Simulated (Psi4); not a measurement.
# PBE0/cc-pVDZ run of C3H5Cl (SMILES C/C=C/Cl)

Aim: the vertical singlet–triplet gap of C3H5Cl at PBE0/cc-pVDZ, from 2 runs. 

The calculation is run with Psi4 1.11.

4 further runs of the same task are left out: 3 that didn't finish, 1 set aside as unsound or not needed.

**What was measured.**

NIST CCCBDB quotes, for the gas: dipole moment 1.97 D.

How close the calculation comes is told below.

### Step 1. The molecule

C3H5Cl: 9 atoms, total charge 0, spin state singlet. SMILES: `C/C=C/Cl`. The shape is that of a PBE0-D4/def2-TZVP optimisation.

Bond lengths: C1–C2 1.489 Å, C2–C3 1.323 Å, C3–Cl4 1.723 Å, C1–H5 1.094 Å, C1–H6 1.091 Å, C1–H7 1.094 Å, C2–H8 1.086 Å, C3–H9 1.083 Å. Some angles: C1–C2–C3 123.3°, C2–C3–Cl4 123.4°, C1–C2–H8 117.8°, C3–C2–H8 118.8°, C2–C1–H5 110.9°, C2–C1–H6 111.7°, C2–C1–H7 110.9°, C2–C3–H9 123.5°, Cl4–C3–H9 113.2°, H5–C1–H6 108.2°.

### Step 2. Energy and forces at PBE0/cc-pVDZ

The input, job.in:

```
memory 2.2 GB

molecule {
  C      0.174030     1.081720    -0.481760
  C      0.079560    -0.394680    -0.311190
  C     -0.271700    -0.974230     0.824660
  Cl    -0.380880    -2.682470     1.023190
  H     -0.499480     1.426620    -1.272190
  H     -0.080490     1.611010     0.438130
  H      1.185800     1.376040    -0.776810
  H      0.312930    -1.019920    -1.168380
  H     -0.519780    -0.424080     1.724330
  units angstrom
  symmetry c1
  no_reorient
  no_com
}

set globals {
  basis cc-pVDZ
  reference rks
  puream true
  e_convergence 1e-09
  d_convergence 1e-08
  scf_type pk
  dft_radial_points 99
  dft_spherical_points 590
}

energy_value, wavefunction = gradient('pbe0', return_wfn=True)
oeprop(wavefunction, 'DIPOLE', 'MAYER_INDICES', 'QUADRUPOLE', title='PBE0')
```

Launch:

```bash
psi4 -n 1 job.in job.out
```

job.out:

```text
[...]
  Running in c1 symmetry.
[...]
  Nuclear repulsion =  142.331544706865827
[...]
  Multiplicity = 1
[...]
  Nalpha       = 20
  Nbeta        = 20
[...]
    Number of basis functions: 85
[...]
   @RKS iter   1:  -576.95391461643521   -1.18028e-01   8.01386e-03 DIIS/ADIIS
[...]
   @RKS iter  12:  -577.21921157167264   -5.68434e-13   1.65057e-09 DIIS
[...]
    Orbital Energies [Eh]
    ---------------------
    Doubly Occupied:
       1A   -101.712736     2A    -10.284817     3A    -10.248606
       4A    -10.241760     5A     -9.529279     6A     -7.263777
       7A     -7.254512     8A     -7.254032     9A     -0.897455
      10A     -0.809123    11A     -0.700287    12A     -0.586554
      13A     -0.486603    14A     -0.468352    15A     -0.437622
      16A     -0.399498    17A     -0.381238    18A     -0.370720
      19A     -0.318731    20A     -0.258009
[...]
  @RKS Final Energy:  -577.21921157167264
   => Energetics <=
    Nuclear Repulsion Energy =            142.3315447068658273
    One-Electron Energy =               -1074.5346148936935151
    Two-Electron Energy =                 389.8664705398917931
    DFT Exchange-Correlation Energy =     -34.8826119247366222
    Empirical Dispersion Energy =           0.0000000000000000
    VV10 Nonlocal Energy =                  0.0000000000000000
    Total Energy =                       -577.2192115716725311
[...]
  -Total Gradient:
     Atom            X                  Y                   Z
    ------   -----------------  -----------------  -----------------
       1        0.000256243877     0.003547293314    -0.000467237797
       2       -0.001580266835    -0.005969809655     0.004721509801
       3        0.001092769350     0.002024519501    -0.003530157760
       4        0.000468823733     0.006669044911    -0.000894342720
       5        0.003314445919    -0.001885626141     0.004028531820
       6        0.001277449515    -0.002971195075    -0.004650051229
       7       -0.005062664132    -0.001628387941     0.001562804414
       8       -0.001274264542     0.003443848363     0.004687065332
       9        0.001507752683    -0.003230131847    -0.005459117446
[...]
 Multipole Moments:
 ------------------------------------------------------------------------------------
     Multipole            Electronic (a.u.)      Nuclear  (a.u.)        Total (a.u.)
 ------------------------------------------------------------------------------------
 L = 1.  Multiply by 2.5417464519 to convert [e a0] to [Debye]
 Dipole X            :         11.7708049          -11.6872758            0.0835291
 Dipole Y            :         84.5420237          -83.8196716            0.7223521
 Dipole Z            :        -31.4469480           31.2363603           -0.2105878
 Magnitude           :                                                    0.7570448
 L = 2.  Multiply by 1.3450342976 to convert [e a0^2] to [Debye ang]
 Quadrupole XX       :        -42.6986544           18.4230609          -24.2755934
 Quadrupole XY       :        -73.9031341           73.5243547           -0.3787794
[...]
```

Run time: 46 s. Hardware: 1 thread of Intel Xeon Platinum 8259CL at 2.50GHz (Skylake/Cascade Lake), shared host; peak memory 1.5 GiB.

### Step 3. The triplet, same level

The input, c3h5cl.py:

```python
import psi4

psi4.set_memory(2200000000)
psi4.set_num_threads(1)
psi4.set_output_file('output.dat', False)

mol = psi4.geometry("""
0 3
C      0.174030     1.081720    -0.481760
C      0.079560    -0.394680    -0.311190
C     -0.271700    -0.974230     0.824660
Cl    -0.380880    -2.682470     1.023190
H     -0.499480     1.426620    -1.272190
H     -0.080490     1.611010     0.438130
H      1.185800     1.376040    -0.776810
H      0.312930    -1.019920    -1.168380
H     -0.519780    -0.424080     1.724330
units angstrom
symmetry c1
""")

psi4.set_options({
    'basis': 'cc-pVDZ',
    'reference': 'uks',
    'puream': True,
    'e_convergence': 1e-09,
    'd_convergence': 1e-08,
    'scf_type': 'pk',
    'dft_radial_points': 99,
    'dft_spherical_points': 590,
    'maxiter': 100,
})

E = psi4.gradient('pbe0', molecule=mol)
print('gradient / Eh bohr^-1')
print(E.np.round(6))
```

Launch:

```bash
python c3h5cl.py
```

output.dat, cut to the lines that bear on the results:

```text
[...]
  Running in c1 symmetry.
[...]
  Nuclear repulsion =  142.331544706865827
[...]
  Multiplicity = 3
[...]
  Nalpha       = 21
  Nbeta        = 19
[...]
    Number of basis functions: 85
[...]
   @UKS iter   1:  -576.60135821035067    2.34528e-01   1.00478e-02 DIIS/ADIIS
[...]
   @UKS iter  15:  -577.06591231835569   -1.59162e-12   2.51608e-09 DIIS
[...]
   @S^2 Observed:                2.008354480E+00
[...]
  @UKS Final Energy:  -577.06591231835569
   => Energetics <=
    Nuclear Repulsion Energy =            142.3315447068658273
    One-Electron Energy =               -1074.1931592702876515
    Two-Electron Energy =                 389.7114539664237896
    DFT Exchange-Correlation Energy =     -34.9157517213575517
    Empirical Dispersion Energy =           0.0000000000000000
    VV10 Nonlocal Energy =                  0.0000000000000000
    Total Energy =                       -577.0659123183556858
[...]
 Multipole Moments:
 ------------------------------------------------------------------------------------
     Multipole            Electronic (a.u.)      Nuclear  (a.u.)        Total (a.u.)
 ------------------------------------------------------------------------------------
 L = 1.  Multiply by 2.5417464519 to convert [e a0] to [Debye]
 Dipole X            :         -1.3209813            1.3744873            0.0535061
 Dipole Y            :         -9.3773540            9.9170871            0.5397330
 Dipole Z            :          3.5403764           -3.6673207           -0.1269442
 Magnitude           :                                                    0.5570363
[...]
  -Total Gradient:
     Atom            X                  Y                   Z
    ------   -----------------  -----------------  -----------------
       1        0.002088496519     0.016634488757    -0.005436575361
       2       -0.053950975934    -0.080206862660     0.175344267397
       3        0.055243557252     0.086367783332    -0.179089450959
       4       -0.002013088499    -0.010202075548     0.005785104461
       5        0.004423098602    -0.004892963078     0.006070609960
       6        0.001302242971    -0.003851216622    -0.004823759974
       7       -0.007264241492    -0.004544150969     0.002634873795
       8       -0.001303670713     0.000373955382     0.004491858896
       9        0.001474952030     0.000320795475    -0.004978180709
[...]
```

Standard output:

```text
gradient / Eh bohr^-1
[[ 0.002088  0.016634 -0.005437]
 [-0.053951 -0.080207  0.175344]
 [ 0.055244  0.086368 -0.179089]
 [-0.002013 -0.010202  0.005785]
 [ 0.004423 -0.004893  0.006071]
 [ 0.001302 -0.003851 -0.004824]
 [-0.007264 -0.004544  0.002635]
 [-0.001304  0.000374  0.004492]
 [ 0.001475  0.000321 -0.004978]]
```

It took 68 s on 1 thread of Intel Xeon Platinum 8259CL at 2.50GHz (Skylake/Cascade Lake), shared host; peak memory 1.5 GiB.

### Step 4. Results

Level: PBE0/cc-pVDZ.

```
                                        quantity          value
                           singlet: total energy  -577.21921 Eh
                          singlet: dipole moment         1.92 D
                            singlet: HOMO energy       -7.02 eV
                            singlet: LUMO energy        0.33 eV
                          singlet: HOMO–LUMO gap        7.35 eV
               singlet: largest force on an atom     0.400 eV/Å
                           triplet: total energy  -577.06591 Eh
                          triplet: dipole moment         1.42 D
     triplet: HOMO energy (highest over α and β)       -2.99 eV
                                   triplet: ⟨S²⟩          2.008
               triplet: largest force on an atom    10.611 eV/Å
vertical energy of the triplet above the singlet       4.171 eV
```

In words: At this shape the triplet lies 4.17 eV (96 kcal/mol) above the singlet. The largest force (singlet) is 0.40 eV/Å: the shape isn't a stationary point for this species at this level. At PBE0/cc-pVDZ: Experiment gives 1.97 D for the dipole moment (NIST CCCBDB), so the computed value is 0.05 D (2.3 %) too low.
